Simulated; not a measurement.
In DFT-r²SCAN with PAW potentials, ZnGa2Se4 in the tetragonal phase (I-4; Zn on 2b, Ga on 2d, Ga on 2a, Se on 8g) relaxes to a = 5.566 Å, c = 10.936 Å. Zn has 4 nearest neighbours from 2.47 Å (tetrahedral); Ga on 2d has 4 nearest neighbours from 2.42 Å (tetrahedral); Ga on 2a has 4 nearest neighbours from 2.42 Å (tetrahedral); Se has 3 nearest neighbours from 2.42 Å (trigonal pyramidal). Against the elements it lies at -0.77 eV/atom, with no fitted shifts.

It is gapped at this level: 2.04 eV (direct). The valence maximum lies at Γ and the conduction minimum at Γ.

Measured, for comparison: gap (eV) 2.20 [temperature not stated; phase assumed; as given in Sangtae Kim, Miso Lee, Changho Hong et al., Scientific Data (2020), doi:10.1038/s41597-020-00723-8] against 2.04 (no spin–orbit coupling). The calculation is for a static lattice.

The first step of the workflow began from a Materials Project structure, measured or hypothetical; the Crystallography Open Database copy checked does not list it. Its standing as an ambient phase is unchecked. The cell was relaxed with r²SCAN under the symmetry of its start; whether a distortion lowers the energy is not shown. The references are the lowest solids computed at this level, not always the standard phases. Scalar-relativistic: spin–orbit coupling is off unless named, which matters more the heavier the elements.

Potentials: the later of the program's two PAW sets.
